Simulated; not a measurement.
# Cohesive energy of some alkali halides

Method: r²SCAN (PAW). References are measured values corrected to a static lattice or taken at low temperature (these still hold zero-point motion). The table is a random draw of 6 from 7 solids with such references.

Values in eV/atom.

```tsv
solid	reference	r²SCAN	error (eV/atom)
rock-salt LiCl	3.59	?	?
rock-salt NaF	3.97	3.93	-0.04
CsCl-type CsCl	3.33†	3.24	-0.09
rock-salt KCl	3.37	3.31	-0.06
rock-salt NaCl	3.34	3.28	-0.06
rock-salt KF	3.85	3.79	-0.06
```

Q: Estimate the withheld r²SCAN value.

A: The errors of the other rows run from -0.09 eV/atom to -0.04 eV/atom, with a median of -0.06 eV/atom; carried to the reference 3.59 it gives 3.53 eV/atom. The run gives 3.51 eV/atom (-0.08 eV/atom); the row was picked among those where that median comes within half of the row's own error. Over these 6 solids the mean error is -0.07 eV/atom, the mean absolute error 0.07 eV/atom (median 0.06 eV/atom), and the worst case CsCl-type CsCl at -0.09 eV/atom (its reference is marked and can be at fault), while the 5 unmarked rows have a mean absolute error of 0.06 eV/atom; the value is below the reference in 6 of 6 cases. Over all 7 the mean error is -0.06 eV/atom and the mean absolute error 0.06 eV/atom (median 0.06 eV/atom).

All these references are brought to a static lattice.

Spin–orbit coupling is left out, also for the solids with elements from indium on (CsCl-type CsCl); its size isn't shown.

† marks references with one source in our tables, § those from which another value on file, of any temperature, differs by over 15 %.

Differences are worked out from the printed values.

Free atoms are spin-polarised, in the lowest state found; at levels without +SOC their spin–orbit coupling is left out. Each level is taken at its own relaxed cell. The program's density-functional and Hartree–Fock values are scalar-relativistic unless marked +SOC, with PAW data made under PBE.

Not in this set, of the alkali halides with a reference value in our tables and a result at some level: 4 for spin–orbit terms of free atoms that are large (Br, In, Sn, Te, I, elements past barium) (CsCl-type CsBr, CsCl-type CsI, rock-salt KBr, rock-salt RbBr); 2 for sources at odds (rock-salt KI, rock-salt NaI); 2 for no value at r²SCAN (not run, a failed fit, an unstable or unbound cell, or a value held back for tests). These can be a level's worst cases. At least 5 more with a reference value are held back for tests. Layered and molecular crystals are counted apart.

References as tabulated in Mejia-Rodriguez and Trickey (2018), arXiv:1807.09216; Doll and Stoll (1997), arXiv:cond-mat/9707218. Worked out here from the CRC Handbook's enthalpies at 298 K, with a Debye model for the thermal and zero-point parts: CsCl.
